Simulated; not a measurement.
# NH3O (triplet): correlated methods under varied settings at distance N1–H4 along a hydrogen transfer = 1.050 Å

What do other methods and options give for NH3O (triplet) at this geometry, and how long do they take?

Computed with an electronic-structure code, Gaussian basis. Level: the settings change from run to run.

7 further runs of the same task are left out: 5 that didn't finish, 2 set aside as unsound or not needed.

## 1. The geometry

The geometry derives from fragments relaxed apart (PBE0/def2-TZVP) and kept rigid, so it is no stationary point. A hydrogen atom is moved between rigid fragments.

5 atoms, charge 0, spin multiplicity 3.

Atoms are counted from 1 here; the program's logs count them from 0.

Bond lengths: N1–H2 1.012 Å, N1–H3 1.012 Å, N1–H4 1.050 Å, H4–O5 1.217 Å. Angles: H2–N1–H3 107.1°, H2–N1–H4 107.1°, H3–N1–H4 107.1°, N1–H4–O5 180.0°.

## 2. BCCD on ROHF/def2-SVP

The input, in.yaml:

```yaml
crystal:
  periodic: [false, false, false]
  atoms:
    - {symbol: N, position_ang: [-1.112013, -0.017258, -0.026862]}
    - {symbol: H, position_ang: [-1.409293, 0.950575, -0.026861]}
    - {symbol: H, position_ang: [-1.409292, -0.419557, 0.853398]}
    - {symbol: H, position_ang: [-0.062013, -0.017258, -0.026862]}
    - {symbol: O, position_ang: [1.154987, -0.017257, -0.026862]}
basis:
  gaussian: {orbitals: def2-SVP, fitting: {mean_field: def2-universal-jkfit}}
magnetization: {spin_polarized: false, initial_magnetization: 2}
correlation: {method: bccd, electrons: outside_noble_gas}
```

Run with:

```sh
$ dft run in.yaml --threads 1 --pin off --events-out ev --progress --plain --max-ram 2393MiB
```

Log, cut to the lines that bear on the results:

```text
Functional definition: HF
  name "HF"
  cite "Fock, Z. Phys. 61, 126 (1930) doi:10.1007/BF01340294"
  parent pbe
[...]
208 factors; integrals over basis functions are off by at most 1.8e-1 eV
[...]
mean field -3559.30673847 eV, -130.8021100542 hartree, gradient 2.2e-6 eV, S^2 2.000000; 13 other end points of the search recorded, 0 dependent functions left out
[...]
determinant -3559.30673847 eV, -130.8021100542 hartree, with singles and doubles -3568.80019753 eV, -131.1509882397 hartree
determinant -3559.24963680 eV, -130.8000116064 hartree, with singles and doubles -3568.72007131 eV, -131.1480436554 hartree
determinant -3558.77144025 eV, -130.7824382073 hartree, with singles and doubles -3567.84863274 eV, -131.1160188786 hartree
determinant -3559.30673847 eV, -130.8021100542 hartree, with singles and doubles -3568.81182320 eV, -131.1514154752 hartree
determinant -3559.24963680 eV, -130.8000116064 hartree, with singles and doubles -3568.73525390 eV, -131.1486016050 hartree
2 core orbitals not correlated: weight in the atoms' cores, before any rotation towards them, 1.000 or more for the frozen orbitals, at most 0.000 for the correlated occupied ones
reference -3559.30673847 eV, -130.8021100542 hartree; 8, 6 occupied and 33, 35 virtual orbitals, 208 factors
second order -8.43150206 eV of doubles, -0.16720667 eV of singles
cycle   1  -9.49105214 eV  change    1.4e-2 eV  update   1.9e-2
[...]
cycle  11  -9.49402079 eV  change    4.0e-6 eV  update   1.2e-5
Total energy: -3568.80075926 eV, -131.1510088829 hartree
```

It took 3.1 s on 1 thread of Arm Neoverse V2, shared host.

From the report: correlation -9.4940 eV; largest double amplitude 0.04.

## 3. NEVPT2(4,4)/cc-pVDZ

in.yaml: that of step 2 with these lines changed.

```diff
@@ -9,4 +9,5 @@
 basis:
-  gaussian: {orbitals: def2-SVP, fitting: {mean_field: def2-universal-jkfit}}
+  gaussian: {orbitals: cc-pVDZ}
 magnetization: {spin_polarized: false, initial_magnetization: 2}
-correlation: {method: bccd, electrons: outside_noble_gas}
+correlation: {method: sc_nevpt2, electrons: outside_noble_gas, active_space: {window: {electrons: 4, orbitals: 4}, states: [{multiplicity: 3, weights: [0.5, 0.5, 0.5, 1]}], root: 2}}
+output: {forces: true}
```

The command is unchanged.

Log, cut to the lines that bear on the results:

```text
Functional definition: HF
  name "HF"
  cite "Fock, Z. Phys. 61, 126 (1930) doi:10.1007/BF01340294"
  parent pbe
[...]
764 factors; integrals over basis functions are off by at most 1.6e-7 eV
[...]
mean field -3562.55281048 eV, -130.9214010000 hartree, gradient 1.5e-6 eV, S^2 2.000000; 12 other end points of the search recorded, 0 dependent functions left out
reference -3562.55281048 eV, -130.9214010000 hartree; 10, 8 occupied and 33, 35 virtual orbitals, 764 factors
state -3560.47805756 eV, -130.8451552365 hartree
state -3559.73946992 eV, -130.8180126415 hartree
state -3559.69404394 eV, -130.8163432676 hartree
state -3554.95669585 eV, -130.6422489362 hartree
state -3560.47805756 eV, -130.8451552365 hartree; corrected -3571.02976059 eV, -131.2329231708 hartree
state -3559.73946992 eV, -130.8180126415 hartree; corrected -3570.11255320 eV, -131.1992164209 hartree
state -3559.69404394 eV, -130.8163432676 hartree; corrected -3570.04081514 eV, -131.1965800958 hartree
state -3554.95669585 eV, -130.6422489362 hartree; corrected -3563.59309875 eV, -130.9596308890 hartree
[...]
Total energy: -3570.04081514 eV, -131.1965800958 hartree
Atom 0 at    -1.112013    -0.017258    -0.026862 Å, force    -5.642959    -0.684454    -1.065355 eV/Å
Atom 1 at    -1.409293     0.950575    -0.026861 Å, force    -0.204782     0.731558     0.538824 eV/Å
Atom 2 at    -1.409292    -0.419557     0.853398 Å, force    -0.204782     0.185982     0.889336 eV/Å
Atom 3 at    -0.062013    -0.017258    -0.026862 Å, force     7.216469    -0.563156    -0.876565 eV/Å
Atom 4 at     1.154987    -0.017257    -0.026862 Å, force    -1.163946     0.330071     0.513759 eV/Å
Dipole moment:    -0.880172     0.190777     0.296948 e Å
```

Run time: 2.2 s. Hardware: 1 thread of Arm Neoverse V2, shared host.

From the report: 18 determinants; active occupations (of the averaged states) 1.21, 1.20, 1.19, 0.40.

## 4. FCI/STO-3G

in.yaml: that of step 3 with these lines changed.

```diff
@@ -9,5 +9,6 @@
 basis:
-  gaussian: {orbitals: cc-pVDZ}
+  gaussian: {orbitals: STO-3G, fitting: {mean_field: def2-universal-jkfit}, point_charges: [{charge: 0.50, position_ang: [4.178, -0.330, 0.700]}]}
 magnetization: {spin_polarized: false, initial_magnetization: 2}
-correlation: {method: sc_nevpt2, electrons: outside_noble_gas, active_space: {window: {electrons: 4, orbitals: 4}, states: [{multiplicity: 3, weights: [0.5, 0.5, 0.5, 1]}], root: 2}}
+correlation: {method: fci, electrons: valence}
+accuracy: high
 output: {forces: true}
```

Same command.

Log, cut to the lines that bear on the results:

```text
Functional definition: HF
  name "HF"
  cite "Fock, Z. Phys. 61, 126 (1930) doi:10.1007/BF01340294"
  parent pbe
[...]
208 factors; integrals over basis functions are off by at most 5.1e-3 eV
[...]
mean field -3515.63892229 eV, -129.1973474083 hartree, gradient 5.3e-8 eV, S^2 2.000000; 10 other end points of the search recorded, 0 dependent functions left out
[...]
2 core orbitals not correlated: weight in the atoms' cores, before any rotation towards them, 1.000 or more for the frozen orbitals, at most 0.000 for the correlated occupied ones
reference -3515.63892229 eV, -129.1973474083 hartree; 8, 6 occupied and 3, 5 virtual orbitals, 208 factors
state -3517.69889023 eV, -129.2730498340 hartree
[...]
Total energy: -3517.69889023 eV, -129.2730498340 hartree
Atom 0 at    -1.112013    -0.017258    -0.026862 Å, force    -2.333485    -1.925930    -2.928628 eV/Å
Atom 1 at    -1.409293     0.950575    -0.026861 Å, force    -0.550091     2.350608     0.393296 eV/Å
Atom 2 at    -1.409292    -0.419557     0.853398 Å, force    -0.567885    -0.611188     2.312347 eV/Å
Atom 3 at    -0.062013    -0.017258    -0.026862 Å, force    -1.385657     0.141894     0.143616 eV/Å
Atom 4 at     1.154987    -0.017257    -0.026862 Å, force     4.830905     0.057488     0.086569 eV/Å
Dipole moment:     0.055158     0.181250     0.279849 e Å
```

It took 0.9 s on 1 thread of Arm Neoverse V2, shared host.

From the report: 108,900 determinants.

## 5. BCCD(T) on UHF/cc-pVDZ

The input, in.yaml:

```yaml
crystal:
  periodic: [false, false, false]
  atoms:
    - {symbol: N, position_ang: [-1.112013, -0.017258, -0.026862]}
    - {symbol: H, position_ang: [-1.409293, 0.950575, -0.026861]}
    - {symbol: H, position_ang: [-1.409292, -0.419557, 0.853398]}
    - {symbol: H, position_ang: [-0.062013, -0.017258, -0.026862]}
    - {symbol: O, position_ang: [1.154987, -0.017257, -0.026862]}
basis:
  gaussian: {orbitals: cc-pVDZ}
magnetization: {spin_polarized: true, initial_magnetization: 2}
correlation: {method: bccd_t, electrons: outside_noble_gas}
```

Same command.

Log, cut to the lines that bear on the results:

```text
Functional definition: HF
  name "HF"
  cite "Fock, Z. Phys. 61, 126 (1930) doi:10.1007/BF01340294"
  parent pbe
[...]
393 factors; integrals over basis functions are off by at most 1.2e-3 eV
[...]
mean field -3562.84312511 eV, -130.9320698658 hartree, gradient 3.0e-6 eV, S^2 2.023370; 14 other end points of the search recorded, 0 dependent functions left out
determinant -3562.84312511 eV, -130.9320698658 hartree, with singles and doubles -3572.07590584 eV, -131.2713682995 hartree
determinant -3562.78558326 eV, -130.9299552419 hartree, with singles and doubles -3571.99947224 eV, -131.2685594165 hartree
determinant -3562.17060869 eV, -130.9073553435 hartree, with singles and doubles -3571.11833863 eV, -131.2361783536 hartree
determinant -3560.09904310 eV, -130.8312267120 hartree, with singles and doubles -3569.42080818 eV, -131.1737952602 hartree
determinant -3562.84312511 eV, -130.9320698658 hartree, with singles and doubles -3572.08236838 eV, -131.2716057935 hartree
determinant -3562.78558326 eV, -130.9299552419 hartree, with singles and doubles -3572.00810830 eV, -131.2688767860 hartree
2 core orbitals not correlated: weight in the atoms' cores, before any rotation towards them, 1.000 or more for the frozen orbitals, at most 0.000 for the correlated occupied ones
reference -3562.84312511 eV, -130.9320698658 hartree; 8, 6 occupied and 33, 35 virtual orbitals, 393 factors
second order -8.35159397 eV of doubles, -0.00000000 eV of singles
cycle   1  -9.21912959 eV  change    2.0e-2 eV  update   1.2e-2
[...]
cycle  10  -9.22202380 eV  change    8.0e-6 eV  update   1.2e-5
perturbative correction -0.20014420 eV, -0.0073551635 hartree
Total energy: -3572.26529311 eV, -131.2783281533 hartree
```

It took 5.5 s on 1 thread of Arm Neoverse V2, shared host.

From the report: ⟨S²⟩ of the determinant 2.023 (pure triplet: 2.00); correlation -9.4222 eV; largest double amplitude 0.04.

## 6. NEVPT2(4,8)/6-31G*

in.yaml: that of step 5 with these lines changed.

```diff
@@ -9,4 +9,5 @@
 basis:
-  gaussian: {orbitals: cc-pVDZ}
-magnetization: {spin_polarized: true, initial_magnetization: 2}
-correlation: {method: bccd_t, electrons: outside_noble_gas}
+  gaussian: {orbitals: "6-31G*"}
+magnetization: {spin_polarized: false, initial_magnetization: 2}
+correlation: {method: sc_nevpt2, electrons: all, active_space: {window: {electrons: 4, orbitals: 8}}}
+output: {forces: true}
```

Same command.

Log, cut to the lines that bear on the results:

```text
Functional definition: HF
  name "HF"
  cite "Fock, Z. Phys. 61, 126 (1930) doi:10.1007/BF01340294"
  parent pbe
[...]
358 factors; integrals over basis functions are off by at most 6.8e-4 eV
[...]
mean field -3561.95563993 eV, -130.8994553872 hartree, gradient 2.2e-6 eV, S^2 2.000000; 13 other end points of the search recorded, 0 dependent functions left out
reference -3561.95563993 eV, -130.8994553872 hartree; 10, 8 occupied and 26, 28 virtual orbitals, 358 factors
state -3562.98081810 eV, -130.9371299901 hartree
state -3562.98081810 eV, -130.9371299901 hartree; corrected -3570.09991056 eV, -131.1987518125 hartree
[...]
Total energy: -3570.09991056 eV, -131.1987518125 hartree
Atom 0 at    -1.112013    -0.017258    -0.026862 Å, force    -2.696406    -0.061462    -0.095661 eV/Å
Atom 1 at    -1.409293     0.950575    -0.026861 Å, force     0.181387     0.087997     0.000930 eV/Å
Atom 2 at    -1.409292    -0.419557     0.853398 Å, force     0.181386    -0.035732     0.080421 eV/Å
Atom 3 at    -0.062013    -0.017258    -0.026862 Å, force    -0.630444    -0.079930    -0.124412 eV/Å
Atom 4 at     1.154987    -0.017257    -0.026862 Å, force     2.964077     0.089126     0.138723 eV/Å
Dipole moment:    -0.149100     0.209525     0.326128 e Å
```

Wall time 4.4 s (1 thread of Arm Neoverse V2, shared host).

From the report: 490 determinants; active occupations 1.97, 1.00, 1.00, 0.02, 0.00, 0.00, 0.00, 0.00.

## 7. CISDTQ/STO-3G

in.yaml: that of step 6 with these lines changed.

```diff
@@ -9,5 +9,6 @@
 basis:
-  gaussian: {orbitals: "6-31G*"}
+  gaussian: {orbitals: STO-3G}
 magnetization: {spin_polarized: false, initial_magnetization: 2}
-correlation: {method: sc_nevpt2, electrons: all, active_space: {window: {electrons: 4, orbitals: 8}}}
+correlation: {active_space: {ras: {orbitals: [8, 2, 3], electrons: 18, max_holes: 4, max_particles: 4}, fixed_orbitals: true}}
+scf: {lower_state_search: full}
 output: {forces: true}
```

The command is unchanged.

Log, cut to the lines that bear on the results:

```text
Functional definition: HF
  name "HF"
  cite "Fock, Z. Phys. 61, 126 (1930) doi:10.1007/BF01340294"
  parent pbe
[...]
172 factors; integrals over basis functions are off by at most 3.6e-5 eV
[...]
mean field -3515.70403405 eV, -129.1997402216 hartree, gradient 4.7e-6 eV, S^2 2.000000; 16 other end points of the search recorded, 0 dependent functions left out
reference -3515.70403405 eV, -129.1997402216 hartree; 10, 8 occupied and 3, 5 virtual orbitals, 172 factors
state -3517.73195805 eV, -129.2742650538 hartree
[...]
Total energy: -3517.73195805 eV, -129.2742650538 hartree
Atom 0 at    -1.112013    -0.017258    -0.026862 Å, force    -2.168561    -1.886098    -2.935729 eV/Å
Atom 1 at    -1.409293     0.950575    -0.026861 Å, force    -0.538227     2.311023     0.416474 eV/Å
Atom 2 at    -1.409292    -0.419557     0.853398 Å, force    -0.538226    -0.581834     2.275027 eV/Å
Atom 3 at    -0.062013    -0.017258    -0.026862 Å, force    -1.853668     0.119998     0.186780 eV/Å
Atom 4 at     1.154987    -0.017257    -0.026862 Å, force     5.098681     0.036910     0.057447 eV/Å
Dipole moment:     0.128757     0.176715     0.275059 e Å
```

Run time: 0.81 s. Hardware: 1 thread of Arm Neoverse V2, shared host.

From the report: 82,449 determinants.

## 8. CISD/6-31++G**

in.yaml: that of step 7 with these lines changed.

```diff
@@ -9,6 +9,4 @@
 basis:
-  gaussian: {orbitals: STO-3G}
+  gaussian: {orbitals: "6-31++G**"}
 magnetization: {spin_polarized: false, initial_magnetization: 2}
-correlation: {active_space: {ras: {orbitals: [8, 2, 3], electrons: 18, max_holes: 4, max_particles: 4}, fixed_orbitals: true}}
-scf: {lower_state_search: full}
-output: {forces: true}
+correlation: {active_space: {ras: {orbitals: [6, 2, 46], electrons: 14, max_holes: 2, max_particles: 2}, fixed_orbitals: true}}
```

Same command.

Log, cut to the lines that bear on the results:

```text
Functional definition: HF
  name "HF"
  cite "Fock, Z. Phys. 61, 126 (1930) doi:10.1007/BF01340294"
  parent pbe
[...]
513 factors; integrals over basis functions are off by at most 1.3e-3 eV
[...]
mean field -3562.50460387 eV, -130.9196294398 hartree, gradient 6.5e-6 eV, S^2 2.000000; 12 other end points of the search recorded, 0 dependent functions left out
reference -3562.50460387 eV, -130.9196294398 hartree; 10, 8 occupied and 46, 48 virtual orbitals, 513 factors
state -3571.30280623 eV, -131.2429574130 hartree
Total energy: -3571.30280623 eV, -131.2429574130 hartree
```

It took 8 s on 1 thread of Arm Neoverse V2, shared host.

From the report: 332,178 determinants.

## 9. BCCD on ROHF/cc-pVDZ

in.yaml: that of step 8 with these lines changed.

```diff
@@ -9,4 +9,4 @@
 basis:
-  gaussian: {orbitals: "6-31++G**"}
+  gaussian: {orbitals: cc-pVDZ, fitting: {mean_field: def2-universal-jkfit}}
 magnetization: {spin_polarized: false, initial_magnetization: 2}
-correlation: {active_space: {ras: {orbitals: [6, 2, 46], electrons: 14, max_holes: 2, max_particles: 2}, fixed_orbitals: true}}
+correlation: {method: bccd, electrons: all}
```

The command is unchanged.

Log, cut to the lines that bear on the results:

```text
Functional definition: HF
  name "HF"
  cite "Fock, Z. Phys. 61, 126 (1930) doi:10.1007/BF01340294"
  parent pbe
[...]
208 factors; integrals over basis functions are off by at most 1.9e-1 eV
[...]
mean field -3562.55144592 eV, -130.9213508536 hartree, gradient 2.9e-6 eV, S^2 2.000000; 14 other end points of the search recorded, 0 dependent functions left out
[...]
determinant -3562.55144592 eV, -130.9213508536 hartree, with singles and doubles -3572.17576061 eV, -131.2750378947 hartree
determinant -3562.49486253 eV, -130.9192714521 hartree, with singles and doubles -3572.09824378 eV, -131.2721892037 hartree
determinant -3562.01660454 eV, -130.9016957951 hartree, with singles and doubles -3571.22937479 eV, -131.2402588575 hartree
determinant -3559.81592525 eV, -130.8208223229 hartree, with singles and doubles -3570.06136534 eV, -131.1973353019 hartree
determinant -3562.55144592 eV, -130.9213508536 hartree, with singles and doubles -3572.18668468 eV, -131.2754393468 hartree
determinant -3562.49486253 eV, -130.9192714521 hartree, with singles and doubles -3572.11238350 eV, -131.2727088288 hartree
reference -3562.55144592 eV, -130.9213508536 hartree; 10, 8 occupied and 33, 35 virtual orbitals, 208 factors
second order -8.57387783 eV of doubles, -0.16550864 eV of singles
cycle   1  -9.62242497 eV  change    1.3e-2 eV  update   1.9e-2
[...]
cycle  11  -9.62473436 eV  change    3.1e-6 eV  update   1.1e-5
Total energy: -3572.17618028 eV, -131.2750533172 hartree
```

It took 4.5 s on 1 thread of Arm Neoverse V2, shared host.

From the report: correlation -9.6247 eV; largest double amplitude 0.04.

## 10. All runs side by side

Where basis and cores are those of an earlier UCCSDT(Q)/cc-pVDZ run (-3572.3013 eV), and the state is the same kind, the miss against it is given.

| level | correlated | functions | energy (eV) | from UCCSDT(Q) (meV) | time |
| --- | --- | --- | --- | --- | --- |
| BCCD on ROHF/def2-SVP | outside noble gas | 43 | -3568.8008 |  | 3.1 s |
| NEVPT2(4,4)/cc-pVDZ (excited root 2 of an average) | outside noble gas | 43 | -3570.0408 |  | 2.2 s |
| FCI/STO-3G (beside a point charge) | valence | 13 | -3517.6989 |  | 0.9 s |
| BCCD(T) on UHF/cc-pVDZ | outside noble gas | 43 | -3572.2653 | 36.0 | 5.5 s |
| NEVPT2(4,8)/6-31G* | all | 36 | -3570.0999 |  | 4.4 s |
| CISDTQ/STO-3G | all | 13 | -3517.7320 |  | 0.81 s |
| CISD/6-31++G** | valence | 56 | -3571.3028 |  | 8 s |
| BCCD on ROHF/cc-pVDZ | all | 43 | -3572.1762 |  | 4.5 s |

## 11. Results

| quantity | value |
| --- | --- |
| runs | 8 |
| quickest | CISDTQ/STO-3G, 0.81 s |
| slowest | CISD/6-31++G**, 8 s |

What this shows: Total energies in different bases, with other cores or another treatment of relativity can't be set against each other. CISD/6-31++G** took 10 times as long as CISDTQ/STO-3G; the jobs differ in more than the method.
